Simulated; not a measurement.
# CHAl₂ (quartet): correlated methods under varied settings at a displaced geometry (v1)

Aim: run CHAl₂ (quartet) at one geometry under a spread of methods and options, and see what each costs and gives.

Computed with an electronic-structure code, Gaussian basis. Level: the settings change from run to run.

28 further runs of the same task are left out: 16 that didn't finish, 12 set aside as unsound or not needed.

## 1. The system

The geometry is a PBE0/def2-TZVP stationary point (not a proven minimum) with its atoms shifted at random (size 0.040 Å).

4 atoms, charge 0, spin multiplicity 4.

Atoms are counted from 1 here; the program's logs count them from 0.

Bond lengths: Al1–Al2 2.668 Å, Al1–H4 1.838 Å, Al2–C3 2.005 Å, Al2–H4 1.890 Å. Angles: Al2–Al1–H4 45.1°, Al1–Al2–C3 149.0°, Al1–Al2–H4 43.5°, C3–Al2–H4 105.5°, Al1–H4–Al2 91.4°.

## 2. CCSDT on ROHF/STO-3G

in.yaml

```yaml
crystal:
  periodic: [false, false, false]
  atoms:
    - {symbol: Al, position_ang: [-0.007278, 0.094845, 1.889569]}
    - {symbol: Al, position_ang: [-0.008111, -0.326506, -0.745096]}
    - {symbol: C, position_ang: [0.039853, 0.421933, -2.604826]}
    - {symbol: H, position_ang: [-0.062924, 1.173548, 0.402925]}
basis:
  gaussian: {orbitals: STO-3G, point_charges: [{charge: -0.50, position_ang: [4.927, -0.804, -0.447]}]}
magnetization: {spin_polarized: false, initial_magnetization: 3}
correlation: {method: ccsdt, electrons: outside_noble_gas, diis_vectors: 2}
output: {forces: true}
```

On the command line:

```bash
dft run in.yaml --threads 1 --pin off --events-out ev --progress --plain --max-ram 2393MiB
```

Output:

```text
Functional definition: HF
  name "HF"
  cite "Fock, Z. Phys. 61, 126 (1930) doi:10.1007/BF01340294"
  parent pbe
  exchange = exact_x
  correlation = 0
403 factors; integrals over basis functions are off by at most 2.6e-8 eV
mean field evaluation 1: about -14029.7749 eV, gradient 1.7e1 eV
mean field evaluation 2: about -14029.7996 eV, gradient 1.7e1 eV
mean field evaluation 4: about -14031.8205 eV, gradient 9.6e0 eV
mean field evaluation 8: about -14033.6752 eV, gradient 1.6e0 eV
mean field evaluation 16: about -14033.7232 eV, gradient 2.6e-5 eV
mean field evaluation 32: about -14029.0621 eV, gradient 9.5e-1 eV
mean field evaluation 64: about -14028.2172 eV, gradient 3.6e-1 eV
mean field evaluation 96: about -14027.8117 eV, gradient 8.0e-3 eV
mean field -14033.72321201 eV, -515.7298156423 hartree, gradient 1.9e-6 eV, S^2 3.750000; 0 other end points of the search recorded, 0 dependent functions left out
mean field evaluation 128: about -14033.7355 eV, gradient 8.0e-1 eV
11 core orbitals not correlated: weight in the atoms' cores, before any rotation towards them, 0.999 or more for the frozen orbitals, at most 0.000 for the correlated occupied ones
reference -14033.72321201 eV, -515.7298156423 hartree; 7, 4 occupied and 6, 9 virtual orbitals, 403 factors
second order -1.69596007 eV of doubles, -0.01648803 eV of singles
cycle   1  -2.21155372 eV  change   -5.0e-1 eV  update   9.2e-2
cycle   2  -2.60273040 eV  change   -3.9e-1 eV  update   4.7e-2
cycle   3  -2.69140277 eV  change   -8.9e-2 eV  update   2.3e-2
cycle   4  -2.71654655 eV  change   -2.5e-2 eV  update   1.4e-2
cycle   5  -2.74478552 eV  change   -2.8e-2 eV  update   1.1e-2
cycle   6  -2.75126531 eV  change   -6.5e-3 eV  update   7.0e-3
cycle   7  -2.75090556 eV  change    3.6e-4 eV  update   4.3e-3
cycle   8  -2.74904748 eV  change    1.9e-3 eV  update   2.9e-3
cycle   9  -2.74766866 eV  change    1.4e-3 eV  update   2.0e-3
cycle  10  -2.74678524 eV  change    8.8e-4 eV  update   1.2e-3
cycle  11  -2.74623674 eV  change    5.5e-4 eV  update   9.1e-4
cycle  12  -2.74594098 eV  change    3.0e-4 eV  update   6.3e-4
cycle  13  -2.74578310 eV  change    1.6e-4 eV  update   4.3e-4
cycle  14  -2.74559370 eV  change    1.9e-4 eV  update   3.7e-4
cycle  15  -2.74544631 eV  change    1.5e-4 eV  update   2.9e-4
cycle  16  -2.74530346 eV  change    1.4e-4 eV  update   2.0e-4
cycle  17  -2.74516344 eV  change    1.4e-4 eV  update   1.6e-4
cycle  18  -2.74505395 eV  change    1.1e-4 eV  update   1.3e-4
cycle  19  -2.74498925 eV  change    6.5e-5 eV  update   1.1e-4
cycle  20  -2.74494307 eV  change    4.6e-5 eV  update   9.7e-5
cycle  21  -2.74491221 eV  change    3.1e-5 eV  update   7.8e-5
cycle  22  -2.74490785 eV  change    4.4e-6 eV  update   5.0e-5
cycle  23  -2.74490687 eV  change    9.7e-7 eV  update   4.0e-5
cycle  24  -2.74491069 eV  change   -3.8e-6 eV  update   4.0e-5
cycle  25  -2.74491628 eV  change   -5.6e-6 eV  update   3.9e-5
cycle  26  -2.74492241 eV  change   -6.1e-6 eV  update   2.5e-5
cycle  27  -2.74492631 eV  change   -3.9e-6 eV  update   1.7e-5
cycle  28  -2.74493093 eV  change   -4.6e-6 eV  update   1.7e-5
cycle  29  -2.74493376 eV  change   -2.8e-6 eV  update   1.5e-5
cycle  30  -2.74493695 eV  change   -3.2e-6 eV  update   1.1e-5
cycle  31  -2.74493917 eV  change   -2.2e-6 eV  update   6.6e-6
cycle  32  -2.74494093 eV  change   -1.8e-6 eV  update   6.7e-6
cycle  33  -2.74494244 eV  change   -1.5e-6 eV  update   6.3e-6
cycle  34  -2.74494349 eV  change   -1.0e-6 eV  update   4.7e-6
cycle  35  -2.74494454 eV  change   -1.1e-6 eV  update   2.8e-6
cycle  36  -2.74494516 eV  change   -6.2e-7 eV  update   2.7e-6
cycle  37  -2.74494587 eV  change   -7.1e-7 eV  update   2.6e-6
cycle  38  -2.74494630 eV  change   -4.3e-7 eV  update   2.0e-6
cycle  39  -2.74494671 eV  change   -4.1e-7 eV  update   1.4e-6
cycle  40  -2.74494696 eV  change   -2.5e-7 eV  update   1.1e-6
cycle  41  -2.74494723 eV  change   -2.6e-7 eV  update   1.1e-6
the calculation of the forces begins
Total energy: -14036.46815924 eV, -515.8306905923 hartree
Atom 0 at    -0.007278     0.094845     1.889569 Å, force     0.006720     0.397662    -2.168630 eV/Å
Atom 1 at    -0.008111    -0.326506    -0.745096 Å, force     0.109070     0.162254    -0.262644 eV/Å
Atom 2 at     0.039853     0.421933    -2.604826 Å, force    -0.101995    -0.365388     1.526279 eV/Å
Atom 3 at    -0.062924     1.173548     0.402925 Å, force     0.023451    -0.191720     0.864631 eV/Å
Dipole moment:     0.044215    -0.271130     0.860214 e Å
```

It took 10 s on 1 thread of Intel Xeon at 2.50GHz, shared host.

From the report: correlation -2.7449 eV; T1 0.033; largest double amplitude 0.09.

## 3. CCSD/6-31G

in.yaml

```yaml
crystal:
  periodic: [false, false, false]
  atoms:
    - {symbol: Al, position_ang: [-0.007278, 0.094845, 1.889569]}
    - {symbol: Al, position_ang: [-0.008111, -0.326506, -0.745096]}
    - {symbol: C, position_ang: [0.039853, 0.421933, -2.604826]}
    - {symbol: H, position_ang: [-0.062924, 1.173548, 0.402925]}
basis:
  gaussian: {orbitals: 6-31G}
magnetization: {spin_polarized: false, initial_magnetization: 3}
hamiltonian: {xc: {name: B3LYP}}
correlation: {method: ccsd, electrons: outside_noble_gas}
scf: {lower_state_search: light}
```

The command is unchanged.

Output:

```text
Functional definition: B3LYP
  name "B3LYP"
  cite "Stephens, Devlin, Chabalowski & Frisch, J. Phys. Chem. 98, 11623 (1994) doi:10.1021/j100096a001"
  cite "Becke, Phys. Rev. A 38, 3098 (1988) doi:10.1103/PhysRevA.38.3098"
  cite "Lee, Yang & Parr, Phys. Rev. B 37, 785 (1988) doi:10.1103/PhysRevB.37.785"
  cite "Vosko, Wilk & Nusair, Can. J. Phys. 58, 1200 (1980) doi:10.1139/p80-159"
  parameter a0 = 0.2
  parameter ax = 0.72
  parameter ac = 0.81
  exchange = (1 - a0 - ax)*slater_x + ax*b88_x + a0*exact_x
  correlation = (1 - ac)*vwn_rpa_c + ac*lyp_c
435 factors; integrals over basis functions are off by at most 1.4e-4 eV
mean field evaluation 1: about -14233.9742 eV, gradient 3.1e1 eV
mean field evaluation 2: about -14233.9985 eV, gradient 3.1e1 eV
mean field evaluation 4: about -14237.2437 eV, gradient 1.5e1 eV
mean field evaluation 8: about -14239.8719 eV, gradient 9.6e-1 eV
mean field evaluation 16: about -14239.8973 eV, gradient 1.4e-2 eV
mean field evaluation 32: about -14226.7788 eV, gradient 2.2e1 eV
mean field -14239.89734003 eV, -523.3065750969 hartree, gradient 4.7e-6 eV, S^2 3.750000; 1 other end points of the search recorded, 0 dependent functions left out
mean field evaluation 64: about -14204.5067 eV, gradient 6.6e0 eV
mean field evaluation 96: about -14205.5114 eV, gradient 7.5e-3 eV
mean field evaluation 128: about -14205.5118 eV, gradient 1.9e-1 eV
11 core orbitals not correlated: weight in the atoms' cores, before any rotation towards them, 1.000 or more for the frozen orbitals, at most 0.000 for the correlated occupied ones
reference -14204.54467554 eV, -522.0073886400 hartree; 7, 4 occupied and 19, 22 virtual orbitals, 435 factors
second order -3.26620082 eV of doubles, -0.43124862 eV of singles
cycle   1  -3.99884287 eV  change   -2.9e-1 eV  update   1.0e-1
cycle   2  -4.26166591 eV  change   -2.6e-1 eV  update   4.5e-2
cycle   3  -4.37458782 eV  change   -1.1e-1 eV  update   2.1e-2
cycle   4  -4.38070558 eV  change   -6.1e-3 eV  update   6.9e-3
cycle   5  -4.38356797 eV  change   -2.9e-3 eV  update   3.2e-3
cycle   6  -4.38435470 eV  change   -7.9e-4 eV  update   1.6e-3
cycle   7  -4.38468899 eV  change   -3.3e-4 eV  update   7.3e-4
cycle   8  -4.38483879 eV  change   -1.5e-4 eV  update   4.0e-4
cycle   9  -4.38495414 eV  change   -1.2e-4 eV  update   2.1e-4
cycle  10  -4.38492313 eV  change    3.1e-5 eV  update   1.0e-4
cycle  11  -4.38493798 eV  change   -1.5e-5 eV  update   5.0e-5
cycle  12  -4.38492310 eV  change    1.5e-5 eV  update   2.5e-5
cycle  13  -4.38494273 eV  change   -2.0e-5 eV  update   1.3e-5
cycle  14  -4.38494345 eV  change   -7.2e-7 eV  update   7.4e-6
Total energy: -14208.92961899 eV, -522.1685323396 hartree
```

Wall time 8.5 s (1 thread of Intel Xeon at 2.50GHz, shared host).

From the report: correlation -4.3849 eV; T1 0.038; largest double amplitude 0.09. The orbitals are Kohn-Sham ones, so correlation energy and T1 don't compare with those on Hartree-Fock orbitals.

## 4. BCCD on UHF/6-31G*

in.yaml

```yaml
crystal:
  periodic: [false, false, false]
  atoms:
    - {symbol: Al, position_ang: [-0.007278, 0.094845, 1.889569]}
    - {symbol: Al, position_ang: [-0.008111, -0.326506, -0.745096]}
    - {symbol: C, position_ang: [0.039853, 0.421933, -2.604826]}
    - {symbol: H, position_ang: [-0.062924, 1.173548, 0.402925]}
basis:
  gaussian: {orbitals: "6-31G*"}
magnetization: {spin_polarized: true, initial_magnetization: 3}
correlation: {method: bccd, electrons: outside_noble_gas}
scf: {lower_state_search: full}
```

The command is unchanged.

Output:

```text
Functional definition: HF
  name "HF"
  cite "Fock, Z. Phys. 61, 126 (1930) doi:10.1007/BF01340294"
  parent pbe
  exchange = exact_x
  correlation = 0
504 factors; integrals over basis functions are off by at most 8.2e-4 eV
mean field evaluation 1: about -14203.9228 eV, gradient 1.1e1 eV
mean field evaluation 2: about -14203.9433 eV, gradient 1.1e1 eV
mean field evaluation 4: about -14205.9179 eV, gradient 2.8e0 eV
mean field evaluation 8: about -14206.3596 eV, gradient 4.8e-1 eV
mean field evaluation 16: about -14206.3703 eV, gradient 2.3e-2 eV
mean field evaluation 32: about -14206.3790 eV, gradient 2.5e-6 eV
mean field evaluation 64: about -14206.3764 eV, gradient 2.9e-1 eV
mean field evaluation 96: about -14206.3458 eV, gradient 3.3e-1 eV
mean field evaluation 128: about -14205.6995 eV, gradient 3.8e0 eV
mean field evaluation 160: about -14206.3739 eV, gradient 8.4e-2 eV
mean field evaluation 192: about -14206.3705 eV, gradient 2.0e-2 eV
mean field evaluation 224: about -14154.7793 eV, gradient 1.0e2 eV
mean field evaluation 256: about -14199.5026 eV, gradient 6.7e0 eV
mean field evaluation 288: about -14204.9574 eV, gradient 6.3e-1 eV
mean field evaluation 320: about -14204.8300 eV, gradient 2.6e-1 eV
mean field evaluation 352: about -14203.9551 eV, gradient 5.6e-1 eV
mean field evaluation 384: about -14203.8673 eV, gradient 1.6e-3 eV
mean field evaluation 416: about -14203.0106 eV, gradient 1.2e-1 eV
mean field evaluation 448: about -14203.0204 eV, gradient 6.4e-1 eV
mean field evaluation 480: about -14202.8724 eV, gradient 7.2e0 eV
mean field evaluation 512: about -14203.8284 eV, gradient 1.1e-2 eV
mean field evaluation 544: about -14203.0870 eV, gradient 5.3e0 eV
mean field -14206.37896890 eV, -522.0747976776 hartree, gradient 2.6e-6 eV, S^2 3.981186; 19 other end points of the search recorded, 0 dependent functions left out
determinant -14206.37896890 eV, -522.0747976776 hartree, with singles and doubles -14211.76643793 eV, -522.2727835126 hartree
determinant -14206.37255143 eV, -522.0745618399 hartree, with singles and doubles -14211.76928084 eV, -522.2728879876 hartree
determinant -14205.02459220 eV, -522.0250252520 hartree, with singles and doubles -14210.09514202 eV, -522.2113645207 hartree
determinant -14204.84427904 eV, -522.0183988654 hartree, with singles and doubles -14209.91921997 eV, -522.2048995045 hartree
determinant -14203.96872725 eV, -521.9862229305 hartree, with singles and doubles -14209.39401311 eV, -522.1855985085 hartree
determinant -14203.86729713 eV, -521.9824954425 hartree, with singles and doubles -14209.29960121 eV, -522.1821289353 hartree
determinant -14203.13564418 eV, -521.9556076926 hartree, with singles and doubles -14208.29524010 eV, -522.1452193454 hartree
determinant -14206.37896890 eV, -522.0747976776 hartree, with singles and doubles -14211.77679098 eV, -522.2731639801 hartree
determinant -14206.37255143 eV, -522.0745618399 hartree, with singles and doubles -14211.77827471 eV, -522.2732185064 hartree
11 core orbitals not correlated: weight in the atoms' cores, before any rotation towards them, 1.000 or more for the frozen orbitals, at most 0.000 for the correlated occupied ones
reference -14206.37255143 eV, -522.0745618399 hartree; 7, 4 occupied and 37, 40 virtual orbitals, 504 factors
second order -4.07479993 eV of doubles, -0.00000000 eV of singles
cycle   1  -5.41482626 eV  change   -9.1e-3 eV  update   2.4e-2
cycle   2  -5.40085897 eV  change    1.4e-2 eV  update   9.7e-3
cycle   3  -5.38795518 eV  change    1.3e-2 eV  update   6.6e-3
cycle   4  -5.38638161 eV  change    1.6e-3 eV  update   3.9e-3
cycle   5  -5.38830771 eV  change   -1.9e-3 eV  update   2.2e-3
cycle   6  -5.38870105 eV  change   -3.9e-4 eV  update   1.3e-3
cycle   7  -5.38868491 eV  change    1.6e-5 eV  update   7.1e-4
cycle   8  -5.38864900 eV  change    3.6e-5 eV  update   4.1e-4
cycle   9  -5.38857144 eV  change    7.8e-5 eV  update   2.4e-4
cycle  10  -5.38852152 eV  change    5.0e-5 eV  update   1.4e-4
cycle  11  -5.38850592 eV  change    1.6e-5 eV  update   8.2e-5
cycle  12  -5.38850640 eV  change   -4.8e-7 eV  update   4.9e-5
cycle  13  -5.38851476 eV  change   -8.4e-6 eV  update   2.9e-5
cycle  14  -5.38851739 eV  change   -2.6e-6 eV  update   1.6e-5
cycle  15  -5.38852117 eV  change   -3.8e-6 eV  update   9.5e-6
Total energy: -14211.76107260 eV, -522.2725863402 hartree
```

Wall time 48 s (1 thread of Intel Xeon at 2.50GHz, shared host).

From the report: ⟨S²⟩ of the determinant 3.940 (pure quartet: 3.75); correlation -5.3885 eV; largest double amplitude 0.10.

## 5. HF/def2-SVP

in.yaml

```yaml
crystal:
  periodic: [false, false, false]
  atoms:
    - {symbol: Al, position_ang: [-0.007278, 0.094845, 1.889569]}
    - {symbol: Al, position_ang: [-0.008111, -0.326506, -0.745096]}
    - {symbol: C, position_ang: [0.039853, 0.421933, -2.604826]}
    - {symbol: H, position_ang: [-0.062924, 1.173548, 0.402925]}
basis:
  gaussian: {orbitals: def2-SVP, fitting: {mean_field: def2-universal-jkfit}}
magnetization: {spin_polarized: false, initial_magnetization: 3}
hamiltonian: {xc: hf}
output: {forces: true, orbitals: {seedname: orbitals}}
```

The command is unchanged.

Output:

```text
Functional definition: HF
  name "HF"
  cite "Fock, Z. Phys. 61, 126 (1930) doi:10.1007/BF01340294"
  parent pbe
  exchange = exact_x
  correlation = 0
349 factors; integrals over basis functions are off by at most 4.3e-1 eV
mean field evaluation 1: about -14198.8689 eV, gradient 1.3e1 eV
mean field evaluation 2: about -14189.9471 eV, gradient 3.0e1 eV
mean field evaluation 4: about -14200.9560 eV, gradient 4.5e0 eV
mean field evaluation 8: about -14201.8331 eV, gradient 1.3e0 eV
mean field evaluation 16: about -14188.3937 eV, gradient 3.5e1 eV
mean field evaluation 32: about -14199.1552 eV, gradient 1.1e0 eV
mean field evaluation 64: about -14194.2752 eV, gradient 5.7e0 eV
mean field -14201.86582946 eV, -521.9089428622 hartree, gradient 1.0e-5 eV, S^2 3.750000; 2 other end points of the search recorded, 0 dependent functions left out
the calculation of the forces begins
reference -14201.86582946 eV, -521.9089428622 hartree; 18, 15 occupied and 37, 40 virtual orbitals, 349 factors
Total energy: -14201.86582946 eV, -521.9089428622 hartree
Atom 0 at    -0.007278     0.094845     1.889569 Å, force    -0.012306     0.090786     0.076926 eV/Å
Atom 1 at    -0.008111    -0.326506    -0.745096 Å, force     0.029544     0.230052    -0.878854 eV/Å
Atom 2 at     0.039853     0.421933    -2.604826 Å, force    -0.028748    -0.263650     0.760352 eV/Å
Atom 3 at    -0.062924     1.173548     0.402925 Å, force     0.011510    -0.057187     0.041576 eV/Å
Dipole moment:    -0.015663    -0.011054     0.193720 e Å
```

Wall time 6 s (1 thread of Intel Xeon at 2.50GHz, shared host).

## 6. BCCD(T) on ROHF/cc-pVDZ

Changes to in.yaml since step 5:

```diff
@@ -8,5 +8,6 @@
 basis:
-  gaussian: {orbitals: def2-SVP, fitting: {mean_field: def2-universal-jkfit}}
+  gaussian: {orbitals: cc-pVDZ}
 magnetization: {spin_polarized: false, initial_magnetization: 3}
-hamiltonian: {xc: hf}
-output: {forces: true, orbitals: {seedname: orbitals}}
+correlation: {method: bccd_t, electrons: outside_noble_gas}
+scf: {lower_state_search: off}
+output: {forces: true}
```

Same command.

Output:

```text
Functional definition: HF
  name "HF"
  cite "Fock, Z. Phys. 61, 126 (1930) doi:10.1007/BF01340294"
  parent pbe
  exchange = exact_x
  correlation = 0
these checks for a lower state are left out or cut short: starts, cluster_reference, orbital_swaps, neighbouring_geometries, increment
539 factors; integrals over basis functions are off by at most 1.2e-3 eV
mean field evaluation 1: about -14204.5355 eV, gradient 1.2e1 eV
mean field evaluation 2: about -14204.5391 eV, gradient 1.2e1 eV
mean field evaluation 4: about -14205.7567 eV, gradient 8.5e0 eV
mean field evaluation 8: about -14207.0732 eV, gradient 1.9e0 eV
mean field evaluation 16: about -14207.2091 eV, gradient 1.1e-6 eV
mean field -14207.20910264 eV, -522.1053045297 hartree, gradient 1.3e-6 eV, S^2 3.750000; 0 other end points of the search recorded, 0 dependent functions left out
11 core orbitals not correlated: weight in the atoms' cores, before any rotation towards them, 1.000 or more for the frozen orbitals, at most 0.000 for the correlated occupied ones
reference -14207.20910264 eV, -522.1053045297 hartree; 7, 4 occupied and 37, 40 virtual orbitals, 539 factors
second order -4.56797971 eV of doubles, -0.03478904 eV of singles
cycle   1  -5.51180359 eV  change   -9.1e-1 eV  update   1.0e-1
cycle   2  -5.89123025 eV  change   -3.8e-1 eV  update   4.8e-2
cycle   3  -5.93812912 eV  change   -4.7e-2 eV  update   2.8e-2
cycle   4  -5.95004055 eV  change   -1.2e-2 eV  update   1.9e-2
cycle   5  -5.95449172 eV  change   -4.5e-3 eV  update   1.2e-2
cycle   6  -5.94946591 eV  change    5.0e-3 eV  update   6.3e-3
cycle   7  -5.94542251 eV  change    4.0e-3 eV  update   3.0e-3
cycle   8  -5.94696985 eV  change   -1.5e-3 eV  update   1.2e-3
cycle   9  -5.94624486 eV  change    7.2e-4 eV  update   6.0e-4
cycle  10  -5.94612607 eV  change    1.2e-4 eV  update   3.0e-4
cycle  11  -5.94624525 eV  change   -1.2e-4 eV  update   1.6e-4
cycle  12  -5.94632398 eV  change   -7.9e-5 eV  update   7.8e-5
cycle  13  -5.94634452 eV  change   -2.1e-5 eV  update   4.5e-5
cycle  14  -5.94632389 eV  change    2.1e-5 eV  update   2.9e-5
cycle  15  -5.94630427 eV  change    2.0e-5 eV  update   1.8e-5
cycle  16  -5.94630550 eV  change   -1.2e-6 eV  update   1.1e-5
cycle  17  -5.94630890 eV  change   -3.4e-6 eV  update   7.3e-6
cycle  18  -5.94631098 eV  change   -2.1e-6 eV  update   4.6e-6
cycle  19  -5.94631147 eV  change   -4.9e-7 eV  update   2.2e-6
perturbative correction -0.25190940 eV, -0.0092574997 hartree
the calculation of the forces begins
Total energy: -14213.40732351 eV, -522.3330849454 hartree
Atom 0 at    -0.007278     0.094845     1.889569 Å, force    -0.004830     0.072622     0.136967 eV/Å
Atom 1 at    -0.008111    -0.326506    -0.745096 Å, force     0.012028     0.006924    -0.494432 eV/Å
Atom 2 at     0.039853     0.421933    -2.604826 Å, force    -0.009476    -0.098586     0.262623 eV/Å
Atom 3 at    -0.062924     1.173548     0.402925 Å, force     0.002277     0.019039     0.094842 eV/Å
Dipole moment:    -0.015275    -0.043557     0.436675 e Å
Checks for a lower state left out: starts, cluster_reference, orbital_swaps, neighbouring_geometries, increment
```

Run time: 17 s. Hardware: 1 thread of Intel Xeon at 2.50GHz, shared host; peak memory 0.25 GiB.

From the report: correlation -6.1982 eV; largest double amplitude 0.09.

(Continued in part 2 of 2.)
